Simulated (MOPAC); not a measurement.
Job for MOPAC: PM3 on SO2 (SMILES O=S=O).

```
PM3 1SCF PRECISE CHARGE=0 THREADS=1
O2S

O     -0.33595288 1     0.66260681 1     2.00924566 1
S     -0.19430013 1    -0.57048940 1     2.75158564 1
O     -0.53505073 1    -0.55502942 1     4.14432633 1
```

Output:

```
*******************************************************************************
 **                                                                           **
 **                              MOPAC v23.2.5                                **
 **                                                                           **
 *******************************************************************************
 ** MOPAC's Digital Object Identifier: https://doi.org/10.5281/zenodo.6511958 **
 **                                                                           **
 ** Please cite the open-source release paper for use of this MOPAC version:  **
 ** J. E. Moussa and J. J. P. Stewart (2026)                                  **
 ** MOPAC: An open-source semiempirical molecular orbital program             **
 ** J. Open Source Softw., 11(119), 8025, https://doi.org/10.21105/joss.08025 **
 *******************************************************************************

                              PM3 CALCULATION RESULTS

 *******************************************************************************
 *  PM3        - The PM3 Hamiltonian to be used
 *
 *
 *
 *                 CHARGE ON SYSTEM = 0
 *
 *
 *
 *  PRECISE    - TIGHTER CRITERIA TO BE USED
 *  1SCF       - DO 1 SCF AND THEN STOP
 *  THREADS=1  - MULTI-THREADING NOT USED
 *  T=         - A TIME OF 172800.0 SECONDS REQUESTED
 *  DUMP=N     - RESTART FILE WRITTEN EVERY 7200.0 SECONDS REQUESTED
 *******************************************************************************
PM3 1SCF PRECISE CHARGE=0 THREADS=1
 O2S

   ATOM   CHEMICAL          X               Y               Z
  NUMBER   SYMBOL      (ANGSTROMS)     (ANGSTROMS)     (ANGSTROMS)

     1       O         -0.33595288  *   0.66260681  *   2.00924566  *
     2       S         -0.19430013  *  -0.57048940  *   2.75158564  *
     3       O         -0.53505073  *  -0.55502942  *   4.14432633  *



          CARTESIAN COORDINATES

    NO.       ATOM           X           Y           Z

     1         O         -0.3360      0.6626      2.0092
     2         S         -0.1943     -0.5705      2.7516
     3         O         -0.5351     -0.5550      4.1443

  O: (PM3): J. J. P. STEWART, J. COMP. CHEM. 10, 209 (1989).
  S: (PM3): J. J. P. STEWART, J. COMP. CHEM. 10, 209 (1989).

           Empirical Formula: O2 S  =     3 atoms



      MOLECULAR POINT GROUP   :   C2v


      RHF CALCULATION, NO. OF DOUBLY OCCUPIED LEVELS = 9


 -------------------------------------------------------------------------------
 PM3 1SCF PRECISE CHARGE=0 THREADS=1
 O2S



     1SCF WAS SPECIFIED, SO BFGS WAS NOT USED
     SCF FIELD WAS ACHIEVED


                              PM3 CALCULATION
                                                       MOPAC v23.2.5 Linux




          FINAL HEAT OF FORMATION =        -47.52633 KCAL/MOL =    -198.85017 KJ/MOL


          COSMO AREA              =         74.98 SQUARE ANGSTROMS
          COSMO VOLUME            =         57.32 CUBIC ANGSTROMS

          IONIZATION POTENTIAL    =         10.175821 EV
          HOMO LUMO ENERGIES (EV) =        -10.176 -1.571
          NO. OF FILLED LEVELS    =          9
          MOLECULAR WEIGHT        =         64.0588         POINT GROUP:  C2v

          MOLECULAR DIMENSIONS (Angstroms)

            Atom       Atom       Distance
            O     3    O     1     2.46594
            O     1    S     2     0.74405
            O     1    O     3     0.00000


          SCF CALCULATIONS        =          1





   ATOM   CHEMICAL          X               Y               Z
  NUMBER   SYMBOL      (ANGSTROMS)     (ANGSTROMS)     (ANGSTROMS)

     1       O         -0.33595288  *   0.66260681  *   2.00924566  *
     2       S         -0.19430013  *  -0.57048940  *   2.75158564  *
     3       O         -0.53505073  *  -0.55502942  *   4.14432633  *

                             CARTESIAN COORDINATES

   1    O       -0.335952880     0.662606810     2.009245660
   2    S       -0.194300130    -0.570489400     2.751585640
   3    O       -0.535050730    -0.555029420     4.144326330


           Empirical Formula: O2 S  =     3 atoms



      MOLECULAR POINT GROUP   :   C2v


                  EIGENVALUES
 -38.07446 -36.68338 -21.22172 -16.68826 -16.60627 -15.94822 -12.65084 -12.09098
 -10.17582  -1.57113   1.26089   2.48378


              NET ATOMIC CHARGES AND DIPOLE CONTRIBUTIONS

  ATOM NO.   TYPE          CHARGE      No. of ELECS.   s-Pop       p-Pop
    1          O          -0.643755        6.6438     1.87849     4.76526
    2          S           1.287218        4.7128     1.77533     2.93745
    3          O          -0.643462        6.6435     1.87381     4.76965
 DIPOLE           X         Y         Z       TOTAL
 POINT-CHG.     1.491    -3.861    -2.009     4.600
 HYBRID        -0.612     1.566     0.843     1.881
 SUM            0.880    -2.294    -1.167     2.720


          ATOMIC ORBITAL ELECTRON POPULATIONS

     Atom    s        px        py        pz
    1  O   1.87849   1.58320   1.53489   1.64718
    2  S   1.77533   0.94979   1.09858   0.88909
    3  O   1.87381   1.55635   1.87597   1.33733

 **********************
 *                    *
 * JOB ENDED NORMALLY *
 *                    *
 **********************




 == MOPAC DONE ==
```

The run finished.

Cost: very roughly 0.03 core-seconds.
